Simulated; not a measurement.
# CHOSi (doublet): correlated methods under varied settings, part 2 of 2

Gaussian basis; the settings change from run to run.

**9. MP2 on UHF/cc-pVDZ**

Contents of in.yaml:

```yaml
crystal:
  periodic: [false, false, false]
  atoms:
    - {symbol: O, position_ang: [0.000000, -0.668907, 0.842254]}
    - {symbol: C, position_ang: [0.000000, 0.660489, 0.770206]}
    - {symbol: Si, position_ang: [0.000000, 0.053019, -0.869044]}
    - {symbol: H, position_ang: [0.000000, 1.270023, 1.668016]}
basis:
  gaussian: {orbitals: cc-pVDZ}
magnetization: {spin_polarized: true, initial_magnetization: 1}
correlation: {method: mp2, electrons: outside_noble_gas}
output: {forces: true}
```

Run with:

```sh
$ dft run in.yaml --threads 1 --pin off --events-out ev --progress --plain --max-ram 2393MiB
```

Log:

```text
Functional definition: HF
  name "HF"
  cite "Fock, Z. Phys. 61, 126 (1930) doi:10.1007/BF01340294"
  parent pbe
  exchange = exact_x
  correlation = 0
488 factors; integrals over basis functions are off by at most 1.1e-3 eV
mean field evaluation 1: about -10940.9304 eV, gradient 2.0e1 eV
mean field evaluation 2: about -10941.0195 eV, gradient 2.0e1 eV
mean field evaluation 4: about -10942.9814 eV, gradient 2.2e0 eV
mean field evaluation 8: about -10943.0281 eV, gradient 3.3e-1 eV
mean field evaluation 16: about -10943.0330 eV, gradient 2.2e-6 eV
mean field evaluation 32: about -10943.0183 eV, gradient 2.8e-1 eV
mean field -10943.03303429 eV, -402.1490465558 hartree, gradient 2.2e-6 eV, S^2 0.764135; 5 other end points of the search recorded, 0 dependent functions left out
7 core orbitals not correlated: weight in the atoms' cores, before any rotation towards them, 1.000 or more for the frozen orbitals, at most 0.000 for the correlated occupied ones
reference -10943.03303429 eV, -402.1490465558 hartree; 8, 7 occupied and 36, 37 virtual orbitals, 488 factors
second order -10.45549008 eV of doubles, -0.00000000 eV of singles
the calculation of the forces begins
mean field evaluation 64: about -10943.0330 eV, gradient 2.2e-6 eV
Total energy: -10953.48852436 eV, -402.5332787292 hartree
Atom 0 at     0.000000    -0.668907     0.842254 Å, force     0.000000    -0.502237     1.685734 eV/Å
Atom 1 at     0.000000     0.660489     0.770206 Å, force    -0.000000    -0.183917     0.147218 eV/Å
Atom 2 at     0.000000     0.053019    -0.869044 Å, force     0.000000     0.492056    -2.210125 eV/Å
Atom 3 at     0.000000     1.270023     1.668016 Å, force     0.000000     0.194098     0.377172 eV/Å
Dipole moment:     0.000000     0.260787     0.131120 e Å
```

Run time: 1.2 s. Hardware: 1 thread of Arm Neoverse V2, shared host.

From the report: ⟨S²⟩ of the determinant 0.764 (pure doublet: 0.75).

**10. BCCD on UHF/cc-pVDZ**

Edit in.yaml of step 9 so:

```diff
@@ -10,3 +10,2 @@
 magnetization: {spin_polarized: true, initial_magnetization: 1}
-correlation: {method: mp2, electrons: outside_noble_gas}
-output: {forces: true}
+correlation: {method: bccd, electrons: outside_noble_gas, diis_vectors: 1}
```

Same command.

Log:

```text
Functional definition: HF
  name "HF"
  cite "Fock, Z. Phys. 61, 126 (1930) doi:10.1007/BF01340294"
  parent pbe
  exchange = exact_x
  correlation = 0
488 factors; integrals over basis functions are off by at most 1.1e-3 eV
mean field evaluation 1: about -10940.9304 eV, gradient 2.0e1 eV
mean field evaluation 2: about -10941.0195 eV, gradient 2.0e1 eV
mean field evaluation 4: about -10942.9814 eV, gradient 2.2e0 eV
mean field evaluation 8: about -10943.0281 eV, gradient 3.3e-1 eV
mean field evaluation 16: about -10943.0330 eV, gradient 2.2e-6 eV
mean field evaluation 32: about -10943.0243 eV, gradient 2.3e-1 eV
mean field evaluation 64: about -10940.8278 eV, gradient 2.5e0 eV
mean field evaluation 96: about -10940.3430 eV, gradient 1.2e-2 eV
mean field evaluation 128: about -10939.4273 eV, gradient 3.6e-1 eV
mean field evaluation 160: about -10938.9310 eV, gradient 3.5e0 eV
mean field -10943.03303429 eV, -402.1490465558 hartree, gradient 2.2e-6 eV, S^2 0.764135; 6 other end points of the search recorded, 0 dependent functions left out
determinant -10943.03303429 eV, -402.1490465558 hartree, with singles and doubles -10954.06528431 eV, -402.5544742663 hartree
determinant -10940.34309369 eV, -402.0501930624 hartree, with singles and doubles -10951.32833742 eV, -402.4538933231 hartree
7 core orbitals not correlated: weight in the atoms' cores, before any rotation towards them, 1.000 or more for the frozen orbitals, at most 0.000 for the correlated occupied ones
reference -10943.03303429 eV, -402.1490465558 hartree; 8, 7 occupied and 36, 37 virtual orbitals, 488 factors
second order -10.45549008 eV of doubles, -0.00000000 eV of singles
cycle   1  -10.98579657 eV  change    4.6e-2 eV  update   1.8e-2
cycle   2  -10.99463411 eV  change   -8.8e-3 eV  update   8.1e-3
cycle   3  -10.99660213 eV  change   -2.0e-3 eV  update   4.3e-3
cycle   4  -10.99451771 eV  change    2.1e-3 eV  update   3.5e-3
cycle   5  -10.99642001 eV  change   -1.9e-3 eV  update   2.9e-3
cycle   6  -10.99416808 eV  change    2.3e-3 eV  update   2.4e-3
cycle   7  -10.99500158 eV  change   -8.3e-4 eV  update   1.8e-3
cycle   8  -10.99467960 eV  change    3.2e-4 eV  update   1.6e-3
cycle   9  -10.99496559 eV  change   -2.9e-4 eV  update   1.4e-3
cycle  10  -10.99405807 eV  change    9.1e-4 eV  update   1.1e-3
cycle  11  -10.99452194 eV  change   -4.6e-4 eV  update   8.0e-4
cycle  12  -10.99433064 eV  change    1.9e-4 eV  update   7.3e-4
cycle  13  -10.99434085 eV  change   -1.0e-5 eV  update   6.2e-4
cycle  14  -10.99387978 eV  change    4.6e-4 eV  update   5.2e-4
cycle  15  -10.99413511 eV  change   -2.6e-4 eV  update   3.2e-4
cycle  16  -10.99402805 eV  change    1.1e-4 eV  update   2.9e-4
cycle  17  -10.99402197 eV  change    6.1e-6 eV  update   2.3e-4
cycle  18  -10.99382548 eV  change    2.0e-4 eV  update   2.0e-4
cycle  19  -10.99392980 eV  change   -1.0e-4 eV  update   1.1e-4
cycle  20  -10.99388636 eV  change    4.3e-5 eV  update   9.6e-5
cycle  21  -10.99388287 eV  change    3.5e-6 eV  update   6.9e-5
cycle  22  -10.99381954 eV  change    6.3e-5 eV  update   6.0e-5
cycle  23  -10.99385059 eV  change   -3.1e-5 eV  update   2.8e-5
cycle  24  -10.99383811 eV  change    1.2e-5 eV  update   2.4e-5
cycle  25  -10.99383709 eV  change    1.0e-6 eV  update   1.6e-5
Total energy: -10954.02687137 eV, -402.5530626169 hartree
```

Run time: 3.7 s. Hardware: 1 thread of Arm Neoverse V2, shared host.

From the report: ⟨S²⟩ of the determinant 0.764 (pure doublet: 0.75); correlation -10.9938 eV; largest double amplitude 0.06.

**11. The runs in one table**

Where basis and cores are those of an earlier UCCSDT(Q)/cc-pVDZ run (-10954.5948 eV), and the state is the same kind, the miss against it is given. † marks a result that the program doubts.

| level | correlated | functions | energy (eV) | from UCCSDT(Q) (meV) | time |
| --- | --- | --- | --- | --- | --- |
| MRCISD+Q(relaxed)(1,7)/6-31G † | outside noble gas | 33 | -10947.2890 |  | 1.5 s |
| NEVPT4(SD)(9,6)/STO-3G | outside noble gas | 20 | -10815.8873 |  | 0.48 s |
| CCSD on UHF/cc-pVDZ | outside noble gas | 51 | -10954.0695 | 525.2 | 2.5 s |
| BCCD(T) on UHF/6-31G | valence | 33 | -10947.5122 |  | 3 s |
| CCSD on ROHF/cc-pVDZ | outside noble gas | 51 | -10954.0607 | 534.0 | 3.2 s |
| BCCD on ROHF/cc-pVDZ (beside a point charge) | outside noble gas | 51 | -10954.1982 |  | 4 s |
| MP2 on UHF/STO-3G | valence | 20 | -10814.7676 |  | 0.27 s |
| MP2 on UHF/cc-pVDZ | outside noble gas | 51 | -10953.4885 | 1106.2 | 1.2 s |
| BCCD on UHF/cc-pVDZ | outside noble gas | 51 | -10954.0269 | 567.9 | 3.7 s |

**12. Summary of results**

This closing draws on all 2 parts.

| quantity | value |
| --- | --- |
| runs | 9 |
| quickest | MP2 on UHF/STO-3G, 0.27 s |
| slowest | BCCD on ROHF/cc-pVDZ (beside a point charge), 4 s |

**Reading.** Total energies in different bases, with other cores or another treatment of relativity can't be set against each other. BCCD on ROHF/cc-pVDZ (beside a point charge) took 15 times as long as MP2 on UHF/STO-3G; the jobs differ in more than the method. Among the correlated runs with a miss given, it spans +525 to +1106 meV.
